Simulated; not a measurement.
# CHP (singlet): one geometry, many settings at scale of all distances = 1.480

Aim: run CHP (singlet) at one geometry under a spread of methods and options, and see what each costs and gives.

Computed with an electronic-structure code, Gaussian basis. Level: the settings change from run to run.

9 further runs of the same task are left out: 8 that didn't finish, 1 set aside as unsound or not needed.

## Step 1: The system

The geometry derives from a PBE0/def2-TZVP stationary point (not a proven minimum). All distances are scaled together.

3 atoms, charge 0, spin multiplicity 1.

Atoms are counted from 1 here; the program's logs count them from 0.

No contacts short enough for the rule that draws bonds.

## Step 2: CCSDT(Q) on RHF/6-31G

in.yaml reads:

```yaml
crystal:
  periodic: [false, false, false]
  atoms:
    - {symbol: C, position_ang: [0.000000, 0.000000, 0.225552]}
    - {symbol: P, position_ang: [0.000000, 0.000000, -2.039736]}
    - {symbol: H, position_ang: [0.000000, 0.000000, 1.814184]}
basis:
  gaussian: {orbitals: 6-31G, point_charges: [{charge: -0.50, position_ang: [4.490, 0.803, 0.959]}]}
magnetization: {spin_polarized: false}
correlation: {method: ccsdt_q, electrons: outside_noble_gas}
scf: {lower_state_search: off}
```

On the command line:

```sh
dft run in.yaml --threads 1 --pin off --events-out ev --progress --plain --max-ram 2393MiB
```

What it wrote:

```text
Functional definition: HF
  name "HF"
  cite "Fock, Z. Phys. 61, 126 (1930) doi:10.1007/BF01340294"
  parent pbe
  exchange = exact_x
  correlation = 0
these checks for a lower state are left out or cut short: stability, starts, cluster_reference, orbital_swaps, neighbouring_geometries, increment
494 factors; integrals over basis functions are off by at most 5.5e-8 eV
mean field evaluation 1: about -10303.3296 eV, gradient 2.9e1 eV
mean field evaluation 2: about -10303.3301 eV, gradient 2.9e1 eV
mean field evaluation 4: about -10306.6894 eV, gradient 4.1e0 eV
mean field evaluation 8: about -10306.8156 eV, gradient 9.4e-2 eV
mean field evaluation 16: about -10307.0781 eV, gradient 1.7e-1 eV
mean field -10307.07792704 eV, -378.7781274304 hartree, gradient 4.3e-6 eV, S^2 0.000000; 0 other end points of the search recorded, 0 dependent functions left out
6 core orbitals not correlated: weight in the atoms' cores, before any rotation towards them, 1.000 or more for the frozen orbitals, at most 0.000 for the correlated occupied ones
reference -10307.07792704 eV, -378.7781274304 hartree; 5, 5 occupied and 13, 13 virtual orbitals, 494 factors
second order -4.81247798 eV of doubles, -0.00000000 eV of singles
cycle   1  -4.75137869 eV  change   -3.7e-1 eV  update   2.1e-1
cycle   2  -5.54889292 eV  change   -8.0e-1 eV  update   1.3e-1
cycle   3  -6.43005512 eV  change   -8.8e-1 eV  update   1.2e-1
cycle   4  -6.52950634 eV  change   -9.9e-2 eV  update   9.4e-2
cycle   5  -7.11379727 eV  change   -5.8e-1 eV  update   8.4e-2
cycle   6  -7.51386207 eV  change   -4.0e-1 eV  update   6.8e-2
cycle   7  -7.26756238 eV  change    2.5e-1 eV  update   6.2e-2
cycle   8  -7.39600326 eV  change   -1.3e-1 eV  update   3.0e-2
cycle   9  -7.39775235 eV  change   -1.7e-3 eV  update   1.8e-2
cycle  10  -7.45910915 eV  change   -6.1e-2 eV  update   1.1e-2
cycle  11  -7.42948070 eV  change    3.0e-2 eV  update   5.8e-3
cycle  12  -7.45766001 eV  change   -2.8e-2 eV  update   4.8e-3
cycle  13  -7.45411011 eV  change    3.5e-3 eV  update   2.2e-3
cycle  14  -7.46255406 eV  change   -8.4e-3 eV  update   2.0e-3
cycle  15  -7.46481526 eV  change   -2.3e-3 eV  update   8.2e-4
cycle  16  -7.46603758 eV  change   -1.2e-3 eV  update   4.3e-4
cycle  17  -7.46591053 eV  change    1.3e-4 eV  update   1.3e-4
cycle  18  -7.46620354 eV  change   -2.9e-4 eV  update   8.1e-5
cycle  19  -7.46630554 eV  change   -1.0e-4 eV  update   4.5e-5
cycle  20  -7.46626259 eV  change    4.3e-5 eV  update   3.0e-5
cycle  21  -7.46625764 eV  change    5.0e-6 eV  update   1.4e-5
cycle  22  -7.46623919 eV  change    1.8e-5 eV  update   7.4e-6
cycle  23  -7.46622073 eV  change    1.8e-5 eV  update   4.1e-6
cycle  24  -7.46622256 eV  change   -1.8e-6 eV  update   1.6e-6
cycle  25  -7.46622374 eV  change   -1.2e-6 eV  update   8.6e-7
cycle  26  -7.46622338 eV  change    3.5e-7 eV  update   5.6e-7
cycle  27  -7.46622349 eV  change   -1.1e-7 eV  update   3.7e-7
perturbative correction -0.48112449 eV, -0.0176809991 hartree
WARN: these amplitudes may be one of several solutions (largest doubles amplitude 0.55, level shift 1.48 eV)
Total energy: -10315.02527503 eV, -379.0701870819 hartree
Checks for a lower state left out: stability, starts, cluster_reference, orbital_swaps, neighbouring_geometries, increment
```

Run time: 0.69 s. Hardware: 1 thread of Arm Neoverse V1, shared host.

From the report: correlation -7.9473 eV; T1 0.233; largest double amplitude 0.55. The report flags that the cluster equations may have other roots.

## Step 3: CASSCF(4,9)/6-31G*

in.yaml reads:

```yaml
crystal:
  periodic: [false, false, false]
  atoms:
    - {symbol: C, position_ang: [0.000000, 0.000000, 0.225552]}
    - {symbol: P, position_ang: [0.000000, 0.000000, -2.039736]}
    - {symbol: H, position_ang: [0.000000, 0.000000, 1.814184]}
basis:
  gaussian: {orbitals: "6-31G*"}
correlation: {active_space: {window: {electrons: 4, orbitals: 9}}}
accuracy: high
```

Same command.

What it wrote:

```text
Functional definition: HF
  name "HF"
  cite "Fock, Z. Phys. 61, 126 (1930) doi:10.1007/BF01340294"
  parent pbe
  exchange = exact_x
  correlation = 0
630 factors; integrals over basis functions are off by at most 3.8e-9 eV
mean field evaluation 1: about -10304.3966 eV, gradient 2.5e1 eV
mean field evaluation 2: about -10304.3994 eV, gradient 2.5e1 eV
mean field evaluation 4: about -10306.9777 eV, gradient 3.7e0 eV
mean field evaluation 8: about -10307.0821 eV, gradient 3.8e-1 eV
mean field evaluation 16: about -10307.0832 eV, gradient 9.9e-5 eV
mean field evaluation 32: about -10304.4759 eV, gradient 1.7e1 eV
mean field evaluation 64: about -10307.3642 eV, gradient 1.1e-8 eV
mean field evaluation 96: about -10306.3221 eV, gradient 1.5e1 eV
mean field evaluation 128: about -10303.1400 eV, gradient 1.8e-8 eV
mean field -10307.36417600 eV, -378.7886468855 hartree, gradient 3.0e-8 eV, S^2 0.000000; 9 other end points of the search recorded, 0 dependent functions left out
reference -10307.36417600 eV, -378.7886468855 hartree; 11, 11 occupied and 25, 25 virtual orbitals, 630 factors
state -10311.09980439 eV, -378.9259286969 hartree
Total energy: -10311.09980439 eV, -378.9259286969 hartree
```

Run time: 8.5 s. Hardware: 1 thread of Arm Neoverse V1, shared host.

From the report: 1,296 determinants; active occupations 1.63, 1.63, 0.36, 0.36, 0.00, 0.00, 0.00, 0.00, 0.00.

## Step 4: BCCD on RHF/6-31G

in.yaml, as its differences from that of step 3:

```diff
@@ -7,4 +7,6 @@
 basis:
-  gaussian: {orbitals: "6-31G*"}
-correlation: {active_space: {window: {electrons: 4, orbitals: 9}}}
+  gaussian: {orbitals: 6-31G}
+magnetization: {spin_polarized: false}
+correlation: {method: bccd, electrons: valence}
 accuracy: high
+output: {forces: true}
```

Same command.

What it wrote:

```text
Functional definition: HF
  name "HF"
  cite "Fock, Z. Phys. 61, 126 (1930) doi:10.1007/BF01340294"
  parent pbe
  exchange = exact_x
  correlation = 0
505 factors; integrals over basis functions are off by at most 2.9e-9 eV
mean field evaluation 1: about -10304.0367 eV, gradient 2.6e1 eV
mean field evaluation 2: about -10304.0373 eV, gradient 2.6e1 eV
mean field evaluation 4: about -10306.6982 eV, gradient 3.4e0 eV
mean field evaluation 8: about -10306.7979 eV, gradient 6.3e-2 eV
mean field evaluation 16: about -10306.7976 eV, gradient 1.3e-5 eV
mean field evaluation 32: about -10306.7963 eV, gradient 4.0e-1 eV
mean field evaluation 64: about -10300.1823 eV, gradient 2.2e1 eV
mean field evaluation 96: about -10302.8105 eV, gradient 2.2e-8 eV
mean field evaluation 128: about -10303.7910 eV, gradient 3.8e0 eV
mean field evaluation 160: about -10302.3898 eV, gradient 2.1e-4 eV
mean field evaluation 192: about -10304.8648 eV, gradient 7.3e-2 eV
mean field evaluation 224: about -10304.8638 eV, gradient 5.3e-2 eV
mean field evaluation 256: about -10302.4686 eV, gradient 2.2e0 eV
mean field evaluation 288: about -10302.8131 eV, gradient 2.3e-2 eV
mean field evaluation 320: about -10283.3824 eV, gradient 9.4e0 eV
mean field evaluation 352: about -10302.8105 eV, gradient 1.4e-3 eV
mean field -10307.07495265 eV, -378.7780181236 hartree, gradient 2.1e-8 eV, S^2 0.000000; 9 other end points of the search recorded, 0 dependent functions left out; unrestricted orbitals would lower it
mean field evaluation 384: about -10306.7975 eV, gradient 1.4e-1 eV
mean field evaluation 416: about -10306.7976 eV, gradient 5.7e-4 eV
mean field evaluation 448: about -10309.8279 eV, gradient 7.5e0 eV
mean field evaluation 480: about -10309.9019 eV, gradient 5.4e0 eV
mean field evaluation 512: about -10304.8638 eV, gradient 3.6e-1 eV
determinant -10307.07495265 eV, -378.7780181236 hartree, with singles and doubles -10313.94278772 eV, -379.0304064071 hartree
determinant -10306.79761450 eV, -378.7678261345 hartree, with singles and doubles -10313.75488241 eV, -379.0235010145 hartree
determinant -10304.86381943 eV, -378.6967604766 hartree, with singles and doubles -10308.64754015 eV, -378.8358096484 hartree
determinant -10302.81046348 eV, -378.6213010371 hartree, with singles and doubles -10308.22076618 eV, -378.8201259943 hartree
determinant -10307.07495265 eV, -378.7780181236 hartree, with singles and doubles -10313.91392501 eV, -379.0293457220 hartree
determinant -10306.79761450 eV, -378.7678261345 hartree, with singles and doubles -10313.78118367 eV, -379.0244675679 hartree
unrestricted determinant -10310.75068257 eV, -378.9130987065 hartree, S^2 2.2115
6 core orbitals not correlated: weight in the atoms' cores, before any rotation towards them, 1.000 or more for the frozen orbitals, at most 0.000 for the correlated occupied ones
reference -10306.79761450 eV, -378.7678261345 hartree; 5, 5 occupied and 13, 13 virtual orbitals, 505 factors
second order -6.87801781 eV of doubles, -0.00000000 eV of singles
cycle   1  -6.55275122 eV  change    4.3e-1 eV  update   1.8e-1
cycle   2  -6.86761979 eV  change   -3.1e-1 eV  update   1.5e-1
cycle   3  -6.96396306 eV  change   -9.6e-2 eV  update   2.2e-2
cycle   4  -6.94267143 eV  change    2.1e-2 eV  update   8.0e-3
cycle   5  -6.96142691 eV  change   -1.9e-2 eV  update   6.1e-3
cycle   6  -7.00263656 eV  change   -4.1e-2 eV  update   4.6e-3
cycle   7  -7.02237373 eV  change   -2.0e-2 eV  update   2.1e-3
cycle   8  -7.02913235 eV  change   -6.8e-3 eV  update   1.0e-3
cycle   9  -7.03325152 eV  change   -4.1e-3 eV  update   3.3e-4
cycle  10  -7.03324494 eV  change    6.6e-6 eV  update   1.2e-4
cycle  11  -7.03316979 eV  change    7.5e-5 eV  update   4.3e-5
cycle  12  -7.03318940 eV  change   -2.0e-5 eV  update   2.0e-5
cycle  13  -7.03322415 eV  change   -3.5e-5 eV  update   7.8e-6
cycle  14  -7.03320711 eV  change    1.7e-5 eV  update   3.7e-6
cycle  15  -7.03321200 eV  change   -4.9e-6 eV  update   1.5e-6
cycle  16  -7.03321516 eV  change   -3.2e-6 eV  update   7.9e-7
cycle  17  -7.03321691 eV  change   -1.8e-6 eV  update   4.1e-7
cycle  18  -7.03321727 eV  change   -3.6e-7 eV  update   2.3e-7
cycle  19  -7.03320540 eV  change    1.2e-5 eV  update   1.4e-6
cycle  20  -7.03320714 eV  change   -1.7e-6 eV  update   7.4e-7
cycle  21  -7.03320311 eV  change    4.0e-6 eV  update   7.0e-7
cycle  22  -7.03319890 eV  change    4.2e-6 eV  update   3.8e-7
cycle  23  -7.03319795 eV  change    9.4e-7 eV  update   1.0e-7
cycle  24  -7.03319805 eV  change   -9.3e-8 eV  update   5.1e-8
cycle  25  -7.03319813 eV  change   -8.4e-8 eV  update   3.1e-8
cycle  26  -7.03319812 eV  change    6.5e-9 eV  update   1.5e-8
cycle  27  -7.03319811 eV  change    1.4e-8 eV  update   6.7e-9
cycle  28  -7.03319811 eV  change  -3.3e-10 eV  update   1.9e-9
cycle  29  -7.03319812 eV  change   -6.5e-9 eV  update  9.3e-10
cycle  30  -7.03319811 eV  change    1.9e-9 eV  update  4.6e-10
cycle  31  -7.03319811 eV  change  -5.1e-10 eV  update  2.5e-10
WARN: the results are in doubt because among natural orbitals full CI differs from the method by -0.347 eV
the calculation of the forces begins
Total energy: -10313.83081261 eV, -379.0262913979 hartree
Atom 0 at     0.000000     0.000000     0.225552 Å, force     0.000000    -0.000000    -1.114332 eV/Å
Atom 1 at     0.000000     0.000000    -2.039736 Å, force     0.000000    -0.000000     5.511712 eV/Å
Atom 2 at     0.000000     0.000000     1.814184 Å, force    -0.000000     0.000000    -4.397380 eV/Å
Dipole moment:    -0.000000     0.000000    -0.124146 e Å
In doubt: among natural orbitals full CI differs from the method by -0.347 eV
```

It took 1.8 s on 1 thread of Arm Neoverse V1, shared host.

From the report: correlation -7.0332 eV; largest double amplitude 0.35. The program marks this result as in doubt; its last lines say why.

## Step 5: BCCD on RHF/def2-SVPD

in.yaml, as its differences from that of step 4:

```diff
@@ -7,6 +7,7 @@
 basis:
-  gaussian: {orbitals: 6-31G}
+  gaussian: {orbitals: def2-SVPD}
 magnetization: {spin_polarized: false}
-correlation: {method: bccd, electrons: valence}
+correlation: {method: bccd, electrons: outside_noble_gas}
 accuracy: high
+scf: {lower_state_search: off}
 output: {forces: true}
```

The command is unchanged.

What it wrote:

```text
Functional definition: HF
  name "HF"
  cite "Fock, Z. Phys. 61, 126 (1930) doi:10.1007/BF01340294"
  parent pbe
  exchange = exact_x
  correlation = 0
these checks for a lower state are left out or cut short: starts, cluster_reference, orbital_swaps, neighbouring_geometries, increment
915 factors; integrals over basis functions are off by at most 3.8e-9 eV
mean field evaluation 1: about -10302.8658 eV, gradient 1.4e1 eV
mean field evaluation 2: about -10302.8680 eV, gradient 1.4e1 eV
mean field evaluation 4: about -10303.7633 eV, gradient 2.6e0 eV
mean field evaluation 8: about -10303.8370 eV, gradient 2.3e-1 eV
mean field evaluation 16: about -10303.8378 eV, gradient 3.5e-4 eV
mean field -10304.21180139 eV, -378.6727992555 hartree, gradient 2.9e-8 eV, S^2 0.000000; 0 other end points of the search recorded, 0 dependent functions left out; unrestricted orbitals would lower it
6 core orbitals not correlated: weight in the atoms' cores, before any rotation towards them, 1.000 or more for the frozen orbitals, at most 0.000 for the correlated occupied ones
reference -10304.21180139 eV, -378.6727992555 hartree; 5, 5 occupied and 41, 41 virtual orbitals, 915 factors
second order -7.06871249 eV of doubles, -0.00000000 eV of singles
cycle   1  -7.42867882 eV  change   -3.6e-1 eV  update   2.5e-1
cycle   2  -8.13726777 eV  change   -7.1e-1 eV  update   1.3e-1
cycle   3  -8.79253268 eV  change   -6.6e-1 eV  update   1.3e-1
cycle   4  -9.06275862 eV  change   -2.7e-1 eV  update   1.1e-1
cycle   5  -8.38076006 eV  change    6.8e-1 eV  update   8.4e-2
cycle   6  -9.21074520 eV  change   -8.3e-1 eV  update   7.0e-2
cycle   7  -8.87254778 eV  change    3.4e-1 eV  update   3.2e-2
cycle   8  -9.12889361 eV  change   -2.6e-1 eV  update   2.1e-2
cycle   9  -8.98496429 eV  change    1.4e-1 eV  update   1.1e-2
cycle  10  -9.08136079 eV  change   -9.6e-2 eV  update   7.4e-3
cycle  11  -9.07967164 eV  change    1.7e-3 eV  update   4.3e-3
cycle  12  -9.01737197 eV  change    6.2e-2 eV  update   4.3e-3
cycle  13  -9.03068102 eV  change   -1.3e-2 eV  update   1.3e-3
cycle  14  -9.02339369 eV  change    7.3e-3 eV  update   7.4e-4
cycle  15  -9.02060666 eV  change    2.8e-3 eV  update   2.6e-4
cycle  16  -9.02055652 eV  change    5.0e-5 eV  update   8.7e-5
cycle  17  -9.02039298 eV  change    1.6e-4 eV  update   4.3e-5
cycle  18  -9.02044299 eV  change   -5.0e-5 eV  update   2.1e-5
cycle  19  -9.02046596 eV  change   -2.3e-5 eV  update   6.6e-6
cycle  20  -9.02045613 eV  change    9.8e-6 eV  update   2.8e-6
cycle  21  -9.02045961 eV  change   -3.5e-6 eV  update   1.2e-6
cycle  22  -9.02045997 eV  change   -3.6e-7 eV  update   3.2e-7
cycle  23  -9.02045836 eV  change    1.6e-6 eV  update   2.0e-7
cycle  24  -9.02045195 eV  change    6.4e-6 eV  update   6.7e-7
cycle  25  -9.02045410 eV  change   -2.1e-6 eV  update   4.6e-7
cycle  26  -9.02045277 eV  change    1.3e-6 eV  update   2.3e-7
cycle  27  -9.02045218 eV  change    5.9e-7 eV  update   7.4e-8
cycle  28  -9.02045225 eV  change   -7.6e-8 eV  update   2.2e-8
cycle  29  -9.02045225 eV  change   -2.2e-9 eV  update   9.3e-9
cycle  30  -9.02045226 eV  change   -8.1e-9 eV  update   5.1e-9
cycle  31  -9.02045226 eV  change   -1.5e-9 eV  update   2.5e-9
cycle  32  -9.02045226 eV  change   4.8e-10 eV  update  8.9e-10
cycle  33  -9.02045226 eV  change   1.5e-10 eV  update  4.1e-10
the calculation of the forces begins
mean field evaluation 32: about -10304.2096 eV, gradient 3.7e-2 eV
Total energy: -10313.23225365 eV, -379.0042947618 hartree
Atom 0 at     0.000000     0.000000     0.225552 Å, force    -0.000000     0.000000    -2.325227 eV/Å
Atom 1 at     0.000000     0.000000    -2.039736 Å, force     0.000000    -0.000000     7.061974 eV/Å
Atom 2 at     0.000000     0.000000     1.814184 Å, force     0.000000    -0.000000    -4.736748 eV/Å
Dipole moment:    -0.000000    -0.000000    -0.103497 e Å
Checks for a lower state left out: starts, cluster_reference, orbital_swaps, neighbouring_geometries, increment
```

It took 5 s on 1 thread of Arm Neoverse V1, shared host.

From the report: correlation -9.0205 eV; largest double amplitude 0.27.

(Part 1 of 2 ends here.)
